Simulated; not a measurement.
# C5H11Cl: a spread of methods and bases, part 2 of 2

Gaussian basis; the settings change from run to run. Earlier steps stand in the parts before.

**8. wB97/def2-TZVP**

Options: density fitting with def2-universal-jkfit.

File in.yaml:

```yaml
crystal:
  periodic: [false, false, false]
  atoms:
    - {symbol: C, position_ang: [-1.557665, -1.643160, -1.193554]}
    - {symbol: C, position_ang: [-0.881092, -1.081282, 0.044377]}
    - {symbol: C, position_ang: [0.060696, 0.069414, -0.268598]}
    - {symbol: C, position_ang: [0.738156, 0.632691, 0.967757]}
    - {symbol: C, position_ang: [1.688082, 1.774295, 0.691919]}
    - {symbol: Cl, position_ang: [0.842202, 3.224389, 0.070570]}
    - {symbol: H, position_ang: [-2.144087, -0.874170, -1.703875]}
    - {symbol: H, position_ang: [-2.232195, -2.465440, -0.944715]}
    - {symbol: H, position_ang: [-0.820979, -2.022017, -1.907558]}
    - {symbol: H, position_ang: [-0.326411, -1.877542, 0.554794]}
    - {symbol: H, position_ang: [-1.641426, -0.738870, 0.755836]}
    - {symbol: H, position_ang: [-0.492947, 0.868132, -0.772793]}
    - {symbol: H, position_ang: [0.826022, -0.268234, -0.979144]}
    - {symbol: H, position_ang: [1.321588, -0.157094, 1.458641]}
    - {symbol: H, position_ang: [-0.013963, 0.959543, 1.693293]}
    - {symbol: H, position_ang: [2.205566, 2.092642, 1.595876]}
    - {symbol: H, position_ang: [2.428472, 1.506715, -0.062826]}
basis:
  gaussian: {orbitals: def2-TZVP, fitting: {mean_field: def2-universal-jkfit}}
hamiltonian: {xc: {name: wB97}}
output: {forces: true}
```

Launch:

```console
$ dft run in.yaml --threads 2 --pin off --events-out ev --progress --plain --max-ram 22528MiB --backend cpu
```

The program printed, cut to the lines that bear on the results:

```text
Functional definition: wB97
  name "wB97"
  cite "Chai & Head-Gordon, J. Chem. Phys. 128, 084106 (2008) doi:10.1063/1.2834918"
  cite "Becke, J. Chem. Phys. 107, 8554 (1997) doi:10.1063/1.475007"
[...]
  # The coefficients of nought are those of the uniform gas.
[...]
      + integral(e_c_pw_opposite_spin*poly(b97_u_opposite, 1, cos1, cos2, cos3, cos4))
701 factors; integrals over basis functions are off by at most 3.4e-1 eV
701 factors; integrals over basis functions are off by at most 2.0e-5 eV
[...]
mean field -17889.14319690 eV, -657.4138867894 hartree, gradient 4.8e-5 eV, S^2 0.000000; 0 other end points of the search recorded, 0 dependent functions left out
[...]
reference -17889.14318452 eV, -657.4138863342 hartree; 29, 29 occupied and 229, 229 virtual orbitals, 701 factors
Total energy: -17889.14318452 eV, -657.4138863342 hartree
[...]
Atom 7 at    -2.232195    -2.465440    -0.944715 Å, force    -0.010657    -0.013667     0.005595 eV/Å
Atom 8 at    -0.820979    -2.022017    -1.907558 Å, force     0.024078    -0.006257    -0.011276 eV/Å
Atom 9 at    -0.326411    -1.877542     0.554794 Å, force     0.017605    -0.014590     0.007102 eV/Å
Atom 10 at    -1.641426    -0.738870     0.755836 Å, force    -0.015460     0.012031     0.011770 eV/Å
Atom 11 at    -0.492947     0.868132    -0.772793 Å, force    -0.030182     0.027749    -0.020278 eV/Å
Atom 12 at     0.826022    -0.268234    -0.979144 Å, force     0.022024    -0.012579    -0.019221 eV/Å
Atom 13 at     1.321588    -0.157094     1.458641 Å, force    -0.002577    -0.013204    -0.000401 eV/Å
Atom 14 at    -0.013963     0.959543     1.693293 Å, force    -0.027176     0.014292     0.012636 eV/Å
Atom 15 at     2.205566     2.092642     1.595876 Å, force     0.014355    -0.006808     0.022267 eV/Å
Atom 16 at     2.428472     1.506715    -0.062826 Å, force     0.022855    -0.021423    -0.015854 eV/Å
Dipole moment:     0.144646    -0.382673     0.146393 e Å
```

Run time: 10 s. Hardware: 2 threads of AMD EPYC 7R13, shared host; peak memory 0.78 GiB.

Largest force 0.336 eV/Å, dipole 2.09 D.

**9. BLYP/cc-pVTZ**

Options: atoms shaken by 0.03 Å, density fitting with def2-universal-jkfit, a point charge of 0.50 e beside it, D4 dispersion.

File in.yaml:

```yaml
crystal:
  periodic: [false, false, false]
  atoms:
    - {symbol: C, position_ang: [-1.572924, -1.621812, -1.208460]}
    - {symbol: C, position_ang: [-0.875494, -1.113626, -0.034518]}
    - {symbol: C, position_ang: [0.097187, 0.041190, -0.256097]}
    - {symbol: C, position_ang: [0.778987, 0.581421, 0.978397]}
    - {symbol: C, position_ang: [1.723996, 1.785762, 0.690939]}
    - {symbol: Cl, position_ang: [0.881701, 3.196713, 0.081800]}
    - {symbol: H, position_ang: [-2.169014, -0.876593, -1.743829]}
    - {symbol: H, position_ang: [-2.247315, -2.469616, -0.958884]}
    - {symbol: H, position_ang: [-0.880067, -2.007049, -1.928489]}
    - {symbol: H, position_ang: [-0.358737, -1.919755, 0.507129]}
    - {symbol: H, position_ang: [-1.662442, -0.743278, 0.739029]}
    - {symbol: H, position_ang: [-0.551619, 0.880022, -0.792288]}
    - {symbol: H, position_ang: [0.869926, -0.226368, -0.994376]}
    - {symbol: H, position_ang: [1.366310, -0.183452, 1.477716]}
    - {symbol: H, position_ang: [0.013635, 1.005728, 1.707151]}
    - {symbol: H, position_ang: [2.223931, 2.105643, 1.624686]}
    - {symbol: H, position_ang: [2.456972, 1.527215, -0.044071]}
basis:
  gaussian: {orbitals: cc-pVTZ, fitting: {mean_field: def2-universal-jkfit}, point_charges: [{charge: 0.50, position_ang: [6.549, -0.968, -0.140]}]}
hamiltonian: {xc: {name: BLYP}, dispersion: d4}
output: {forces: true}
```

Launch:

```console
$ dft run in.yaml --threads 2 --pin off --events-out ev --progress --plain --max-ram 22528MiB --backend cuda --devices 0, --max-vram 18GiB
```

The program printed, cut to the lines that bear on the results:

```text
Functional definition: BLYP
  name "BLYP"
  cite "Becke, Phys. Rev. A 38, 3098 (1988) doi:10.1103/PhysRevA.38.3098"
  cite "Lee, Yang & Parr, Phys. Rev. B 37, 785 (1988) doi:10.1103/PhysRevB.37.785"
[...]
701 factors; integrals over basis functions are off by at most 9.5e-1 eV
[...]
mean field -17886.19652216 eV, -657.3055984899 hartree, gradient 2.4e-5 eV, S^2 0.000000; 0 other end points of the search recorded, 0 dependent functions left out
[...]
reference -17886.19697498 eV, -657.3056151308 hartree; 29, 29 occupied and 309, 309 virtual orbitals, 701 factors
Total energy: -17886.95440782 eV, -657.3334502742 hartree
Atom 0 at    -1.572924    -1.621812    -1.208460 Å, force    -1.389081    -1.025576    -1.243681 eV/Å
Atom 1 at    -0.875494    -1.113626    -0.034518 Å, force    -0.329051     1.091083     3.374841 eV/Å
[...]
Atom 7 at    -2.247315    -2.469616    -0.958884 Å, force     0.171595     0.374392    -0.041033 eV/Å
Atom 8 at    -0.880067    -2.007049    -1.928489 Å, force     0.650926    -0.389626    -0.731771 eV/Å
Atom 9 at    -0.358737    -1.919755     0.507129 Å, force     0.059048    -0.160265    -0.083724 eV/Å
Atom 10 at    -1.662442    -0.743278     0.739029 Å, force     1.011782    -0.429425    -0.925665 eV/Å
Atom 11 at    -0.551619     0.880022    -0.792288 Å, force     1.366386    -1.206328     1.005853 eV/Å
Atom 12 at     0.869926    -0.226368    -0.994376 Å, force    -0.034409    -0.146245    -0.081735 eV/Å
Atom 13 at     1.366310    -0.183452     1.477716 Å, force     0.145620    -0.327152     0.260488 eV/Å
Atom 14 at     0.013635     1.005728     1.707151 Å, force     0.644829    -0.780638    -0.535964 eV/Å
Atom 15 at     2.223931     2.105643     1.624686 Å, force    -0.070430    -0.214205    -0.326169 eV/Å
Atom 16 at     2.456972     1.527215    -0.044071 Å, force     0.683762    -0.234755    -0.531202 eV/Å
Dipole moment:     0.035881    -0.320975     0.110954 e Å
```

Run time: 4.3 s. Hardware: 1 × H100 (card shared with other runs) with 2 threads of AMD EPYC 7R13, shared host; peak host memory 0.84 GiB.

Largest force 3.562 eV/Å, dipole 1.64 D.

**10. CCSD/aug-pcseg-2**

Set apart from the defaults: finite nuclei.

File in.yaml:

```yaml
crystal:
  periodic: [false, false, false]
  atoms:
    - {symbol: C, position_ang: [-1.557665, -1.643160, -1.193554]}
    - {symbol: C, position_ang: [-0.881092, -1.081282, 0.044377]}
    - {symbol: C, position_ang: [0.060696, 0.069414, -0.268598]}
    - {symbol: C, position_ang: [0.738156, 0.632691, 0.967757]}
    - {symbol: C, position_ang: [1.688082, 1.774295, 0.691919]}
    - {symbol: Cl, position_ang: [0.842202, 3.224389, 0.070570]}
    - {symbol: H, position_ang: [-2.144087, -0.874170, -1.703875]}
    - {symbol: H, position_ang: [-2.232195, -2.465440, -0.944715]}
    - {symbol: H, position_ang: [-0.820979, -2.022017, -1.907558]}
    - {symbol: H, position_ang: [-0.326411, -1.877542, 0.554794]}
    - {symbol: H, position_ang: [-1.641426, -0.738870, 0.755836]}
    - {symbol: H, position_ang: [-0.492947, 0.868132, -0.772793]}
    - {symbol: H, position_ang: [0.826022, -0.268234, -0.979144]}
    - {symbol: H, position_ang: [1.321588, -0.157094, 1.458641]}
    - {symbol: H, position_ang: [-0.013963, 0.959543, 1.693293]}
    - {symbol: H, position_ang: [2.205566, 2.092642, 1.595876]}
    - {symbol: H, position_ang: [2.428472, 1.506715, -0.062826]}
basis:
  gaussian: {orbitals: aug-pcseg-2, nuclear_model: gaussian}
hamiltonian: {xc: {name: HF}}
correlation: {method: ccsd}
```

Launched as before.

The program printed, cut to the lines that bear on the results:

```text
Functional definition: HF
  name "HF"
  cite "Fock, Z. Phys. 61, 126 (1930) doi:10.1007/BF01340294"
  parent pbe
[...]
3144 factors; integrals over basis functions are off by at most 9.1e-4 eV
[...]
mean field -17832.46813365 eV, -655.3311166305 hartree, gradient 1.1e-6 eV, S^2 0.000000; 0 other end points of the search recorded, 0 dependent functions left out
10 core orbitals not correlated: weight in the atoms' cores, before any rotation towards them, 1.000 or more for the frozen orbitals, at most 0.000 for the correlated occupied ones
reference -17832.46813365 eV, -655.3311166305 hartree; 19, 19 occupied and 504, 504 virtual orbitals, 3144 factors
second order -29.09800566 eV of doubles, -0.00000000 eV of singles
cycle   1  -30.21838626 eV  change    -1.1e0 eV  update   1.0e-1
[...]
cycle   8  -31.00417215 eV  change   -3.2e-6 eV  update   2.5e-5
Total energy: -17863.47230580 eV, -656.4704989417 hartree
```

Wall time 68 s (1 × H100 (card shared with other runs) with 2 threads of AMD EPYC 7R13, shared host); peak host memory 3.9 GiB.

T1 0.009.

**11. All runs side by side**

```tsv
level	charge	multiplicity	geometry	functions	energy (eV)	time
SPW92/6-31G	0	1	relaxed	80	-17793.400	2.7 s
wB97X-V/STO-3G	1	2	relaxed	45	-17676.090	13 s
B3LYP/6-31++G**	0	3	scaled	184	-17879.957	49 s
B3LYP5/def2-SVPD	0	1	relaxed	215	-17875.164	7 s
SVWN5/def2-SVPD	1	2	shaken	215	-17778.611	9.5 s
r2SCAN/cc-pVTZ-DK	0	1	shaken	338	-17900.511	19 s
wB97/def2-TZVP	0	1	relaxed	258	-17889.143	10 s
BLYP/cc-pVTZ	0	1	shaken, point charge	338	-17886.954	4.3 s
CCSD/aug-pcseg-2	0	1	relaxed	533	-17863.472	68 s
```

**12. Results**

What follows sums up all 2 parts.

| quantity | value |
| --- | --- |
| runs | 9 |
| quickest | SPW92/6-31G, 2.7 s |
| slowest | CCSD/aug-pcseg-2, 68 s |
| spread of total energies, same state and geometry | 95.7 eV |
| dipole, same state and geometry | 2.09 to 2.12 D |

**Reading.** Run time spans a factor of 25, from SPW92/6-31G to CCSD/aug-pcseg-2. The jobs differ in tasks and options as well as level. The totals spread over 96 eV; they can't be compared across methods or bases. At the PBE0-D4/def2-TZVP geometry and in the same state, runs without warnings or point charges leave forces up to 0.69 eV/Å (B3LYP5/def2-SVPD), against 49.7 eV/Å where the atoms were moved.
